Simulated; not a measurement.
Results of PBEsol-D3(BJ) (plane waves, PAW) for chalcopyrite AgGaSe2.

Numerical settings: plane-wave cutoff 520 eV, 8×8×8 k mesh, Fermi–Dirac smearing 0.01 eV, no spin polarisation, scalar-relativistic PAW data made under PBE.

Shape and atoms are relaxed at each volume.

The direct gap at Γ against volume; x = 100 ln(V/23.509 Å³). One gap is withheld.

```json
[
 {"V (Å³/atom)": "22.568", "x": "-4.09", "gap (eV)": "?"},
 {"V (Å³/atom)": "23.038", "x": "-2.02", "gap (eV)": "0.376"},
 {"V (Å³/atom)": "23.509", "x": "0.00", "gap (eV)": "0.318"},
 {"V (Å³/atom)": "23.979", "x": "1.98", "gap (eV)": "0.263"},
 {"V (Å³/atom)": "24.449", "x": "3.92", "gap (eV)": "0.212"}
]
```

Fit a straight line to the rows shown, give the volume deformation potential and predict the withheld gap.

Means of the 4 rows: x̄ = 0.970, ȳ = 0.2923 eV. Σ(x − x̄)(y − ȳ) = -0.5417 and Σ(x − x̄)² = 19.604, so the slope is -0.0276 eV per unit of x, and dE_g/d ln V = -2.8 eV. At x = -4.09: 0.2923 + (-0.0276) × (-4.09 − (0.970)) = 0.432 eV. The run gives 0.439 eV, 0.007 eV above the line, as the curve bends the same way over all rows.

Measured, for comparison: band gap 1.83 eV (temperature not stated, no zero-point or thermal correction, direct or pseudo-direct at Γ; as tabulated in Ghosh et al. (2024), arXiv:2401.16805).

Spin–orbit coupling is not included.
